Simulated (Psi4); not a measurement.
**OH (SMILES [OH]) at UB2PLYP/def2-TZVP (density fitting, density fitting for correlation, sweep point 3)**

Aim: the vertical electron affinity of OH at UB2PLYP/def2-TZVP (density fitting, density fitting for correlation, sweep point 3), from 2 runs. 

Program for the calculation: Psi4 1.11.

4 further runs of the same task are left out: 4 set aside as unsound or not needed.

**What is known from experiment.**

The best established values for the free radical concern the A ²Σ⁺–X ²Π transition. Comb-referenced laser-induced fluorescence on a cold molecular beam puts the v = 0 origin of A at 971954529.2 MHz for ¹⁶OH and at 973940524.8 MHz for ¹⁶OD, the latter with errors of 0.021 and 0.062 MHz [1]. These are origins of an effective Hamiltonian written in N². The stretch is softer in A than in X, so zero-point energy lowers the origin by roughly 280 cm⁻¹ in OH and 200 cm⁻¹ in OD relative to the difference between the potential minima.

For OD, a fit to earlier term values gives 32528.873 cm⁻¹, counted from the lowest X level [2]. This is about 42 cm⁻¹ above the beam value because the zero of energy differs.

The rotational constants of A (v = 0) are 508601.5809 ± 0.0053 MHz for OH and 271124.841 ± 0.013 MHz for OD [1]. For X (v = 0), a global fit from earlier work gives 555661.4693 and 296158.6891 MHz [1], while another set based on earlier data has 18.5504 and 9.8831 cm⁻¹ [2]. The two OH values differ by about 0.016 cm⁻¹, probably through the form of the Hamiltonian. The spin-orbit constant of X in OH, also from earlier data, is −139.0746 cm⁻¹ [2].

Hyperfine constants of A (v = 0) come from fits that join the beam lines to earlier splittings. For the proton, b_F is 772.077 ± 0.026 MHz and c is 161.732 ± 0.068 MHz; for the deuteron they are 118.468 ± 0.020 and 24.863 ± 0.056 MHz, with eQq₀ = 0.277 ± 0.026 MHz [1]. The ratios of H to D, near 6.5, are those expected from the nuclear moments.

The D ²Σ⁻ state was measured by vacuum-ultraviolet Fourier-transform absorption in discharges through water vapour and helium. Counted from the lowest X level, its v = 0 and v = 1 origins are 81798.3457 ± 0.0084 and 84361.745 ± 0.033 cm⁻¹ in OH, and 81904.8700 ± 0.0092 and 83813.5024 ± 0.0059 cm⁻¹ in OD [2]. The vibrational intervals are thus 2563.40 and 1908.63 cm⁻¹. In OD, B is 8.22893 ± 0.00045 cm⁻¹ for v = 0 and 8.0568 ± 0.0059 cm⁻¹ for v = 1 [2].

Matrix values are less direct. The OH stretch lies at 3548.5 cm⁻¹ in irradiated, carbon-doped solid argon at 10 K [4]. A harmonic frequency for the free radical should be roughly 190 cm⁻¹ higher, mostly through anharmonicity, with some 20 cm⁻¹ due to the matrix. In solid neon at 7 K, OH from photolysed trace water shows sharp lines at 308 and 283 nm [3], which match the 0–0 and 1–0 bands of A–X.

The most doubtful value for structural comparison is B = 15.201 ± 0.014 cm⁻¹ for D (v = 0) in OH, a locally perturbed level fitted with higher-order terms [2]. It is about two per cent below what mass scaling from OD gives.

Sources

[1] "Precision spectra of $A\, ^2\Sigma^+,v'=0 \leftarrow X\, ^2\Pi_{3/2},v''=0,J''=3/2$ transitions in $^{16}$OH and $^{16}$OD" (2018, arXiv:1805.10194)
[2] "High-resolution one-photon absorption spectroscopy of the $D\,{}^2\Sigma^- \leftarrow X\,{}^2\Pi$ system of radical OH and OD" (2017, arXiv:1709.02509)
[3] "Can neutral and ionized PAHs be carriers of the UV extinction bump and the diffuse interstellar bands?" (2011, arXiv:1108.2972)
[4] "Laboratory experiments on the low temperature formation of carbonaceous grains in the ISM" (2017, arXiv:1710.08445)

The runs below aren't set against these values.

## (1) The structure to begin with

OH: 2 atoms, total charge 0, spin state doublet. SMILES: `[OH]`. The coordinates come from a GFN2-xTB relaxation.

Bond lengths: O1–H2 0.963 Å.

## (2) A single-point energy at UB2PLYP/def2-TZVP (density fitting, density fitting for correlation, sweep point 3)

Contents of job.dat:

```
memory 1.6 GB

molecule {
  0 2
  O      0.411770    -0.131830     0.212430
  H     -0.411770     0.131830    -0.212430
  symmetry c1
}

set {
  basis                def2-TZVP
  reference            uks
  puream               true
  scf_type             df
  num_frozen_docc      1
  dft_radial_points    35
  dft_spherical_points 110
  maxiter              150
}

energy("b2plyp")
```

Command:

```sh
$ psi4 -i job.dat -o job.out -n 1
```

job.out, shortened:

```text
[...]
  Running in c1 symmetry.
[...]
  Nuclear repulsion =    4.394007617076014
[...]
  Multiplicity = 2
[...]
  Nalpha       = 5
  Nbeta        = 4
[...]
    Number of basis functions: 37
[...]
   @DF-UKS iter   1:   -75.62177811099737   -5.18924e-01   7.82978e-03 DIIS/ADIIS
[...]
   @DF-UKS iter   8:   -75.65393828208677   -1.51152e-08   4.39124e-07 DIIS
[...]
   @S^2 Observed:                7.535275722E-01
[...]
    Orbital Energies [Eh]
    ---------------------
    Alpha Occupied:
       1A    -19.799852     2A     -1.174937     3A     -0.566453
       4A     -0.518635     5A     -0.436707
    Alpha Virtual:
       6A      0.068756     7A      0.444288     8A      0.449965
       9A      0.474099    10A      0.481065    11A      0.622500
      12A      1.288885    13A      1.319714    14A      1.526363
      15A      1.528599    16A      1.668394    17A      2.153094
      18A      2.182090    19A      2.225119    20A      2.631838
      21A      2.672661    22A      2.694428    23A      2.807413
      24A      3.810907    25A      5.234665    26A      5.234904
[...]
  @DF-UKS Final Energy:   -75.65393828208677
   => Energetics <=
    Nuclear Repulsion Energy =              4.3940076170760136
    One-Electron Energy =                -112.7557494289565057
    Two-Electron Energy =                  36.9659122294218960
    DFT Exchange-Correlation Energy =      -4.2581086996281767
    Empirical Dispersion Energy =           0.0000000000000000
    VV10 Nonlocal Energy =                  0.0000000000000000
    Total Energy =                        -75.6539382820867701
[...]
 Multipole Moments:
 ------------------------------------------------------------------------------------
     Multipole            Electronic (a.u.)      Nuclear  (a.u.)        Total (a.u.)
 ------------------------------------------------------------------------------------
 L = 1.  Multiply by 2.5417464519 to convert [e a0] to [Debye]
 Dipole X            :         -0.0000000            0.0000000           -0.0000000
 Dipole Y            :         -0.0000000           -0.0000000           -0.0000000
 Dipole Z            :          0.1398741           -0.8493960           -0.7095218
 Magnitude           :                                                    0.7095218
[...]
```

Run time: 1.2 s. Hardware: 1 thread of AMD EPYC 9R45 (Zen 5), shared host; peak memory 0.2 GiB.

## (3) The singlet anion at the same level

Contents of job.in:

```
memory 1600 MB

molecule m {
  -1 1
  O      0.411770    -0.131830     0.212430
  H     -0.411770     0.131830    -0.212430
  units angstrom
  symmetry c1
}

set {
  basis def2-TZVP
  puream true
  scf_type df
  num_frozen_docc 1
  dft_radial_points 35
  dft_spherical_points 110
}

e, wfn = energy('b2plyp', return_wfn=True)
```

Command:

```sh
$ psi4 job.in job.out -n 1
```

job.out, shortened:

```text
[...]
  Running in c1 symmetry.
[...]
  Nuclear repulsion =    4.394007617076014
[...]
  Multiplicity = 1
[...]
  Nalpha       = 5
  Nbeta        = 5
[...]
    Number of basis functions: 37
[...]
   @DF-RKS iter   1:   -75.40568030053009   -3.02826e-01   2.21793e-02 DIIS/ADIIS
[...]
   @DF-RKS iter   7:   -75.67033278856488   -2.01990e-08   6.91704e-07 DIIS
[...]
    Orbital Energies [Eh]
    ---------------------
    Doubly Occupied:
       1A    -19.300047     2A     -0.679094     3A     -0.119811
       4A      0.019588     5A      0.019588
[...]
  @DF-RKS Final Energy:   -75.67033278856488
   => Energetics <=
    Nuclear Repulsion Energy =              4.3940076170760136
    One-Electron Energy =                -116.8398200138932452
    Two-Electron Energy =                  41.1809021981393713
    DFT Exchange-Correlation Energy =      -4.4054225898870314
    Empirical Dispersion Energy =           0.0000000000000000
    VV10 Nonlocal Energy =                  0.0000000000000000
    Total Energy =                        -75.6703327885648775
[...]
 Multipole Moments:
 ------------------------------------------------------------------------------------
     Multipole            Electronic (a.u.)      Nuclear  (a.u.)        Total (a.u.)
 ------------------------------------------------------------------------------------
 L = 1.  Multiply by 2.5417464519 to convert [e a0] to [Debye]
 Dipole X            :         -0.0000000            0.0000000           -0.0000000
 Dipole Y            :         -0.0000000           -0.0000000           -0.0000000
 Dipole Z            :          0.3270693           -0.8493960           -0.5223267
 Magnitude           :                                                    0.5223267
[...]
```

Wall time 1.1 s (1 thread of AMD EPYC 9R45 (Zen 5), shared host); peak memory 0.2 GiB.

## (4) What came out

Level: UB2PLYP/def2-TZVP (density fitting, density fitting for correlation, sweep point 3), 1 core orbital frozen.

```
                                                            quantity         value
                                            doublet OH: total energy  -75.71620 Eh
doublet OH: HOMO energy (SCF part's orbitals) (highest over α and β)     -10.99 eV
 doublet OH: LUMO energy (SCF part's orbitals) (lowest over α and β)      -1.65 eV
                                                    doublet OH: ⟨S²⟩         0.754
                                         singlet anion: total energy  -75.75565 Eh
                    singlet anion: HOMO energy (SCF part's orbitals)       0.53 eV
                    singlet anion: LUMO energy (SCF part's orbitals)       9.21 eV
singlet anion: HOMO–LUMO gap (to an unbound level, set by the basis)       8.67 eV
                   vertical electron affinity (to the singlet anion)      1.074 eV
```

**Reading.** At fixed nuclei the extra electron is bound by 1.07 eV (25 kcal/mol). The basis has no diffuse functions, so the error can be as large as this value. The HOMO (singlet anion) lies at positive energy, 0.53 eV; only total energies tell whether the electron is bound.
